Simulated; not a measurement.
# MgNH (triplet): from Hartree-Fock to the top rungs at scale of all distances = 1.510, 6-31G, part 2 of 2

Gaussian basis; 6-31G, core rule «outside noble gas», up to 6 orbitals frozen.

### 12 CASSCF and MRCISD+Q, 4 electrons in 4 orbitals

Input file in.yaml:

```yaml
crystal:
  periodic: [false, false, false]
  atoms:
    - {symbol: N, position_ang: [0.000000, 0.000000, 0.438252]}
    - {symbol: Mg, position_ang: [0.000000, 0.000000, -2.403115]}
    - {symbol: H, position_ang: [0.000000, 0.000000, 1.964862]}
basis:
  gaussian: {orbitals: 6-31G}
magnetization: {spin_polarized: false, initial_magnetization: 2}
correlation: {method: fic_mrcisd_q, electrons: outside_noble_gas, active_space: {window: {electrons: 4, orbitals: 4}}}
```

Run with:

```bash
dft run in.yaml --threads 1 --pin off --events-out ev --progress --plain --max-ram 2393MiB
```

What it wrote, cut to the lines that bear on the results:

```text
Functional definition: HF
  name "HF"
  cite "Fock, Z. Phys. 61, 126 (1930) doi:10.1007/BF01340294"
  parent pbe
[...]
296 factors; integrals over basis functions are off by at most 2.6e-4 eV
[...]
mean field -6924.06792444 eV, -254.4548029215 hartree, gradient 4.0e-6 eV, S^2 2.000000; 10 other end points of the search recorded, 0 dependent functions left out
reference -6924.06792444 eV, -254.4548029215 hartree; 11, 9 occupied and 13, 15 virtual orbitals, 296 factors
state -6925.55221412 eV, -254.5093495611 hartree
contracted CI cycle   1: correlation 0.00000000 eV, 0.0000000000 hartree, residual 9.68e0 eV
contracted CI cycle   2: correlation -1.93488445 eV, -0.0711056919 hartree, residual 2.11e0 eV
contracted CI cycle   3: correlation -2.04409878 eV, -0.0751192445 hartree, residual 6.88e-1 eV
contracted CI cycle   4: correlation -2.05581481 eV, -0.0755498008 hartree, residual 2.61e-1 eV
[...]
contracted CI cycle   6: correlation -3.04695753 eV, -0.1119736240 hartree, residual 3.04e-2 eV
contracted CI cycle   7: correlation -3.04698280 eV, -0.1119745527 hartree, residual 1.06e-2 eV
contracted CI cycle   8: correlation -3.04698620 eV, -0.1119746775 hartree, residual 3.73e-3 eV
contracted CI cycle   9: correlation -3.04698668 eV, -0.1119746950 hartree, residual 1.63e-3 eV
contracted CI cycle  10: correlation -3.04698676 eV, -0.1119746981 hartree, residual 6.35e-4 eV
state -6924.40929796 eV, -254.4673481669 hartree; corrected -6927.83224825 eV, -254.5931392697 hartree
state -6924.40929796 eV, -254.4673481669 hartree; corrected -6927.83224825 eV, -254.5931392697 hartree
the orbitals are reached from a further start. From the first start the search ends at -6925.55220620 eV, -254.5093492701 hartree
WARN: the results are in doubt because another end's mean lies 1.143 eV lower, and its corrected mean 0.040 eV higher
Total energy: -6927.83224825 eV, -254.5931392697 hartree
In doubt: another end's mean lies 1.143 eV lower, and its corrected mean 0.040 eV higher
```

Wall time 1.5 s (1 thread of INTEL XEON PLATINUM 8581C at 2.10GHz, shared host).

From the report: 8 determinants; active occupations 1.92, 1.00, 1.00, 0.08. Mind the lines of doubt at the end of the log.

### 13 CASSCF and NEVPT2, 4 electrons in 4 orbitals

Edit in.yaml of step 12 so:

```diff
@@ -9,2 +9,2 @@
 magnetization: {spin_polarized: false, initial_magnetization: 2}
-correlation: {method: fic_mrcisd_q, electrons: outside_noble_gas, active_space: {window: {electrons: 4, orbitals: 4}}}
+correlation: {method: sc_nevpt2, electrons: outside_noble_gas, active_space: {window: {electrons: 4, orbitals: 4}}}
```

Launched as before.

What it wrote, cut to the lines that bear on the results:

```text
Functional definition: HF
  name "HF"
  cite "Fock, Z. Phys. 61, 126 (1930) doi:10.1007/BF01340294"
  parent pbe
[...]
296 factors; integrals over basis functions are off by at most 2.6e-4 eV
[...]
mean field -6924.06792444 eV, -254.4548029215 hartree, gradient 4.0e-6 eV, S^2 2.000000; 10 other end points of the search recorded, 0 dependent functions left out
reference -6924.06792444 eV, -254.4548029215 hartree; 11, 9 occupied and 13, 15 virtual orbitals, 296 factors
state -6925.55221412 eV, -254.5093495611 hartree
state -6925.55221412 eV, -254.5093495611 hartree; corrected -6927.05260653 eV, -254.5644879650 hartree
state -6924.40929796 eV, -254.4673481669 hartree
state -6924.40929796 eV, -254.4673481669 hartree; corrected -6926.65467456 eV, -254.5498642350 hartree
state -6925.55221412 eV, -254.5093495611 hartree; corrected -6927.05260653 eV, -254.5644879650 hartree
Total energy: -6927.05260653 eV, -254.5644879650 hartree
```

It took 0.9 s on 1 thread of INTEL XEON PLATINUM 8581C at 2.10GHz, shared host.

From the report: 10 determinants; active occupations 1.84, 1.00, 1.00, 0.16.

### 14 CASSCF and MRCISD+Q, 8 electrons in 9 orbitals

Edit in.yaml of step 13 so:

```diff
@@ -9,2 +9,2 @@
 magnetization: {spin_polarized: false, initial_magnetization: 2}
-correlation: {method: sc_nevpt2, electrons: outside_noble_gas, active_space: {window: {electrons: 4, orbitals: 4}}}
+correlation: {method: fic_mrcisd_q, electrons: outside_noble_gas, active_space: {window: {electrons: 8, orbitals: 9}, shells: [{species: H, l: s, shell: 1}, {species: Mg, l: s, shell: 3}, {species: Mg, l: p, shell: 3}, {species: "N", l: s, shell: 2}, {species: "N", l: p, shell: 2}]}}
```

Same command.

What it wrote, cut to the lines that bear on the results:

```text
Functional definition: HF
  name "HF"
  cite "Fock, Z. Phys. 61, 126 (1930) doi:10.1007/BF01340294"
  parent pbe
[...]
500 factors; integrals over basis functions are off by at most 1.7e-7 eV
[...]
mean field -6924.06795864 eV, -254.4548041783 hartree, gradient 4.0e-6 eV, S^2 2.000000; 10 other end points of the search recorded, 0 dependent functions left out
reference -6924.06795864 eV, -254.4548041783 hartree; 11, 9 occupied and 13, 15 virtual orbitals, 500 factors
state -6926.52551744 eV, -254.5451177985 hartree
contracted CI cycle   1: correlation 0.00000000 eV, 0.0000000000 hartree, residual 8.88e0 eV
contracted CI cycle   2: correlation -1.14725852 eV, -0.0421609729 hartree, residual 1.67e0 eV
contracted CI cycle   3: correlation -1.18987355 eV, -0.0437270464 hartree, residual 3.22e-1 eV
contracted CI cycle   4: correlation -1.19174964 eV, -0.0437959915 hartree, residual 7.43e-2 eV
contracted CI cycle   5: correlation -1.19186067 eV, -0.0438000718 hartree, residual 2.15e-2 eV
contracted CI cycle   6: correlation -1.19187027 eV, -0.0438004244 hartree, residual 6.89e-3 eV
contracted CI cycle   7: correlation -1.19187112 eV, -0.0438004559 hartree, residual 1.85e-3 eV
contracted CI cycle   8: correlation -1.19187118 eV, -0.0438004581 hartree, residual 4.61e-4 eV
state -6926.52551744 eV, -254.5451177985 hartree; corrected -6927.74209429 eV, -254.5898261730 hartree
Total energy: -6927.74209429 eV, -254.5898261730 hartree
Checks for a lower state left out: starts, orbital_swaps
```

Wall time 4.1 s (1 thread of INTEL XEON PLATINUM 8581C at 2.10GHz, shared host); peak memory 0.34 GiB.

From the report: 3,880 determinants; active occupations 1.99, 1.86, 1.84, 1.00, 1.00, 0.16, 0.06, 0.06, 0.03.

### 15 CASSCF and NEVPT2, 8 electrons in 9 orbitals

Input file in.yaml:

```yaml
crystal:
  periodic: [false, false, false]
  atoms:
    - {symbol: N, position_ang: [0.000000, 0.000000, 0.438252]}
    - {symbol: Mg, position_ang: [0.000000, 0.000000, -2.403115]}
    - {symbol: H, position_ang: [0.000000, 0.000000, 1.964862]}
basis:
  gaussian: {orbitals: 6-31G}
magnetization: {spin_polarized: false, initial_magnetization: 2}
correlation: {method: sc_nevpt2, electrons: outside_noble_gas, active_space: {window: {electrons: 8, orbitals: 9}, shells: [{species: H, l: s, shell: 1}, {species: Mg, l: s, shell: 3}, {species: Mg, l: p, shell: 3}, {species: "N", l: s, shell: 2}, {species: "N", l: p, shell: 2}]}}
```

Launched as before.

What it wrote, cut to the lines that bear on the results:

```text
Functional definition: HF
  name "HF"
  cite "Fock, Z. Phys. 61, 126 (1930) doi:10.1007/BF01340294"
  parent pbe
[...]
500 factors; integrals over basis functions are off by at most 1.7e-7 eV
[...]
mean field -6924.06795864 eV, -254.4548041783 hartree, gradient 4.0e-6 eV, S^2 2.000000; 10 other end points of the search recorded, 0 dependent functions left out
reference -6924.06795864 eV, -254.4548041783 hartree; 11, 9 occupied and 13, 15 virtual orbitals, 500 factors
state -6926.52551744 eV, -254.5451177985 hartree
state -6926.52551744 eV, -254.5451177985 hartree; corrected -6927.44408430 eV, -254.5788745078 hartree
Total energy: -6927.44408430 eV, -254.5788745078 hartree
Checks for a lower state left out: starts, orbital_swaps
```

Wall time 2.8 s (1 thread of INTEL XEON PLATINUM 8581C at 2.10GHz, shared host).

From the report: 3,880 determinants; active occupations 1.99, 1.86, 1.84, 1.00, 1.00, 0.16, 0.06, 0.06, 0.03.

### 16 Full CI

Input file in.yaml:

```yaml
crystal:
  periodic: [false, false, false]
  atoms:
    - {symbol: N, position_ang: [0.000000, 0.000000, 0.438252]}
    - {symbol: Mg, position_ang: [0.000000, 0.000000, -2.403115]}
    - {symbol: H, position_ang: [0.000000, 0.000000, 1.964862]}
basis:
  gaussian: {orbitals: 6-31G}
magnetization: {spin_polarized: false, initial_magnetization: 2}
correlation: {method: fci, electrons: outside_noble_gas}
```

The command is unchanged.

What it wrote, cut to the lines that bear on the results:

```text
Functional definition: HF
  name "HF"
  cite "Fock, Z. Phys. 61, 126 (1930) doi:10.1007/BF01340294"
  parent pbe
[...]
500 factors; integrals over basis functions are off by at most 1.7e-7 eV
[...]
mean field -6924.06795864 eV, -254.4548041783 hartree, gradient 4.0e-6 eV, S^2 2.000000; 10 other end points of the search recorded, 0 dependent functions left out
[...]
determinant -6924.06795864 eV, -254.4548041783 hartree, with singles and doubles -6927.67405639 eV, -254.5873258263 hartree
determinant -6921.85635265 eV, -254.3735291570 hartree, with singles and doubles -6925.42781396 eV, -254.5047779396 hartree
6 core orbitals not correlated: weight in the atoms' cores, before any rotation towards them, 1.000 or more for the frozen orbitals, at most 0.000 for the correlated occupied ones
reference -6924.06795864 eV, -254.4548041783 hartree; 5, 3 occupied and 13, 15 virtual orbitals, 500 factors
state -6927.75674010 eV, -254.5903643965 hartree
Total energy: -6927.75674010 eV, -254.5903643965 hartree
```

It took 19 s on 1 thread of INTEL XEON PLATINUM 8581C at 2.10GHz, shared host; peak memory 0.38 GiB.

From the report: 2,340,352 determinants, symmetry A2.

### 17 How many determinants matter

Natural occupations of the FCI state about the gap (report; correlated orbitals 1 to 10): 1.982, 1.866, 1.837, 0.995, 0.995, 0.146, 0.053, 0.053, 0.042, 0.009. The count of effectively unpaired electrons, Σ n²(2 − n)², is 2.26; a single determinant of this spin has 2.

### 18 All levels against the top one

The yardstick is full CI for this spin, exact in this basis with these frozen cores. Rows without a time are mean-field rows or come out of runs for another level: lower rungs of the coupled-cluster runs, CASSCF and MRCISD of the multireference runs, or the Hartree-Fock search. The times of RCCSD(T), UCCSD(T) include forces.

Differences are taken before rounding.

```tsv
method	energy from the lowest ROHF (kcal/mol)	from FCI (kcal/mol)	time
ROHF	0.00	+85.07	
UHF	-16.44	+68.62	
RMP2	-58.73	+26.34	
UMP2	-56.14	+28.93	
CISD	-76.73	+8.34	0.87 s
RCCSD	-83.28	+1.78	
UCCSD	-83.26	+1.81	
RCCSD(T)	-84.56	+0.51	1.4 s
UCCSD(T)	-84.41	+0.66	1.6 s
BCCD(T)	-84.53	+0.54	1.2 s
RCCSDT	-84.89	+0.18	
UCCSDT	-84.91	+0.15	
CISDTQ	-84.79	+0.27	6.5 s
RCCSDT(Q)	-85.04	+0.02	3.3 s
UCCSDT(Q)	-85.04	+0.03	3.5 s
RCCSDTQ	-85.06	0.00	27 s
UCCSDTQ	-85.08	-0.02	33 s
CASSCF pair	-34.23	+50.84	
NEVPT2 pair	-68.83	+16.24	0.9 s
CASSCF valence	-56.67	+28.39	
NEVPT2 valence	-77.86	+7.21	2.8 s
MRCISD valence	-84.16	+0.91	
MRCISD+Q valence	-84.73	+0.34	4.1 s
FCI	-85.07	0	19 s
```

Among the levels timed on like hardware and quicker than the yardstick, those that no quicker one beats, quickest first: CISD (0.87 s, +8.34 kcal/mol); BCCD(T) (1.2 s, +0.54 kcal/mol); RCCSD(T) (1.4 s, +0.51 kcal/mol); RCCSDT(Q) (3.3 s, +0.02 kcal/mol).

Not comparable, so not listed: CASSCF and MRCISD+Q, 4 electrons in 4 orbitals (they don't share determinant, frozen orbitals or solution with the rows shown, or repeat one).

### 19 Outcome

The summary covers parts 1 to 2.

| quantity | value |
| --- | --- |
| FCI from the ROHF energy | -3.6888 eV |
| RMP2 from FCI | +26.34 kcal/mol |
| UMP2 from FCI | +28.93 kcal/mol |
| RCCSD from FCI | +1.78 kcal/mol |
| RCCSD(T) from FCI | +0.51 kcal/mol |
| UCCSD(T) from FCI | +0.66 kcal/mol |
| RCCSDT(Q) from FCI | +0.02 kcal/mol |
| UCCSDT(Q) from FCI | +0.03 kcal/mol |
| NEVPT2 pair from FCI | +16.24 kcal/mol |
| NEVPT2 valence from FCI | +7.21 kcal/mol |
| MRCISD+Q valence from FCI | +0.34 kcal/mol |
| levels within 1 kcal/mol (43 meV) | RCCSD(T), UCCSD(T), BCCD(T), RCCSDT, UCCSDT, CISDTQ, RCCSDT(Q), UCCSDT(Q), RCCSDTQ, UCCSDTQ, MRCISD valence, MRCISD+Q valence |
| T1 diagnostic | 0.037 |
| effectively unpaired electrons | 2.26 |

**Reading.** RCCSD(T) lands +0.51 kcal/mol from the yardstick (0.6 % of the correlation energy). The occupations show static correlation (2.26 effectively unpaired electrons where one determinant has 2). Of the multireference levels listed MRCISD+Q valence comes nearest in total energy (+0.34 kcal/mol), which doesn't show that its space is the better one. These misses are within one basis, not against nature; the frozen cores of restricted and unrestricted runs differ, which can shift their rows.

Levels on UHF freeze UHF's core orbitals, full CI those of ROHF, so the U rows can settle a little off it for that reason alone.

With open shells the CI space here admits some higher excitations, so it is larger than plain CISD.

For cost: RCCSDT(Q) gets within 0.02 kcal/mol in 3.3 s, where FCI took 19 s; the quickest level in the cost chart, CISD, takes 0.87 s and misses by 8.34 kcal/mol.

Hardware used for the timed runs behind this: one thread of Intel Xeon Platinum 8581C. The machines were shared, and the program was a development build.
